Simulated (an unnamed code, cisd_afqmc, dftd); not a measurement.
Species: BCl$_{3}$, charge 0, singlet. BCl3 (SMILES ClB(Cl)Cl).
B3LYP-D3(BJ)/def2-TZVP minimum from the unnamed code:
```
B
Cl 1 1.7452
Cl 1 1.7452 2 120.00
Cl 1 1.7452 2 120.00 3 -180.00
```
Charge 0, spin multiplicity 1.

Quantity: enthalpy of formation at 298 K (by atomisation, with harmonic B3LYP-D3(BJ) thermal terms and the atoms' measured values of the G2/97 table; no spin-orbit terms), in kcal/mol. Open shells are spin-unrestricted; no spin-orbit coupling. Cores are frozen in correlated methods. Rows without X2C or -DK are non-relativistic. The Monte Carlo rows (phaseless AFQMC, CISD trial, step 0.005/hartree) carry one-sigma bars that omit the constraint's bias. Outlying blocks are dropped, and bars are widened where a walk drifts. Over all cases where full CI ran beside it in this data, AFQMC minus full CI had a median of +0.1 mEh and passed +0.4 mEh in a tenth of the cases. CBS(X,Y): correlation extrapolated as X^-3, Hartree-Fock from the larger set (Q,5: extrapolated as (X+1)exp(-9√X)). A bracket is a step between two methods taken in the basis named. Functionals run without relativity, which enters their misses. Double hybrids freeze cores in their MP2 part. '+ core + X2C': CCSD(T) terms for core correlation (cc-pwCVTZ, 1s frozen past Ne) and scalar relativity (cc-pVTZ-DK). Where a partner has so few electrons that a lower coupled-cluster level is exact, that level stands in.

Measured: -96.3 kcal/mol, -402.9 kJ/mol (G2/97 table in ASE (Curtiss et al.)); atomic spin-orbit terms, which the calculations lack, would raise the computed values.

```json
[
 {"level": "HF/cc-pV(Q+d)Z", "program": "unnamed code", "enthalpy of formation at 298 K (kcal/mol)": "-18.0", "error against that value": "78.3"},
 {"level": "r2SCAN/def2-TZVPD", "program": "unnamed code", "enthalpy of formation at 298 K (kcal/mol)": "-106.0", "error against that value": "-9.7"},
 {"level": "B3LYP-D4/def2-TZVPD", "program": "unnamed code + dftd4", "enthalpy of formation at 298 K (kcal/mol)": "-92.7", "error against that value": "3.6"},
 {"level": "r2SCANh-D4/def2-TZVPD", "program": "unnamed code + dftd4", "enthalpy of formation at 298 K (kcal/mol)": "-103.6", "error against that value": "-7.3"},
 {"level": "r2SCANh/def2-TZVPD", "program": "unnamed code", "enthalpy of formation at 298 K (kcal/mol)": "-102.8", "error against that value": "-6.5"},
 {"level": "B2PLYP/def2-TZVPD", "program": "unnamed code", "enthalpy of formation at 298 K (kcal/mol)": "-92.4", "error against that value": "3.9"},
 {"level": "B2GP-PLYP/def2-TZVPD", "program": "unnamed code", "enthalpy of formation at 298 K (kcal/mol)": "-93.9", "error against that value": "2.4"},
 {"level": "CCSD/CBS(cc-pV(T+d)Z,cc-pV(Q+d)Z)", "program": "unnamed code", "enthalpy of formation at 298 K (kcal/mol)": "-87.4", "error against that value": "8.9"},
 {"level": "CCSD(T)/cc-pV(T+d)Z", "program": "unnamed code", "enthalpy of formation at 298 K (kcal/mol)": "-85.5", "error against that value": "10.8"},
 {"level": "CCSD(T)/cc-pV(5+d)Z", "program": "unnamed code", "enthalpy of formation at 298 K (kcal/mol)": "-95.0", "error against that value": "1.3"},
 {"level": "CCSD(T)/CBS(cc-pV(T+d)Z,cc-pV(Q+d)Z)", "program": "unnamed code", "enthalpy of formation at 298 K (kcal/mol)": "-97.2", "error against that value": "-0.9"},
 {"level": "AFQMC/CISD/cc-pV(Q+d)Z", "program": "cisd_afqmc", "enthalpy of formation at 298 K (kcal/mol)": "-93.4 ± 0.4", "error against that value": "2.9"},
 {"level": "CCSD(T)/CBS(cc-pV(Q+d)Z,cc-pV(5+d)Z) + [AFQMC/CISD - CCSD(T)]/cc-pV(Q+d)Z + core + X2C", "program": "unnamed code + cisd_afqmc", "enthalpy of formation at 298 K (kcal/mol)": "-99.9 ± 0.4", "error against that value": "-3.6"},
 {"level": "CCSD(T)/CBS(cc-pV(Q+d)Z,cc-pV(5+d)Z) + [CCSDT(Q) - CCSD(T)]/cc-pV(D+d)Z + core + X2C", "program": "unnamed code", "enthalpy of formation at 298 K (kcal/mol)": "-99.2", "error against that value": "-2.9"}
]
```

The highest level lies 2.9 kcal/mol below the tabulated value, which was not checked at its source; the omitted spin-orbit terms of the three chlorine atoms account for most of that gap.
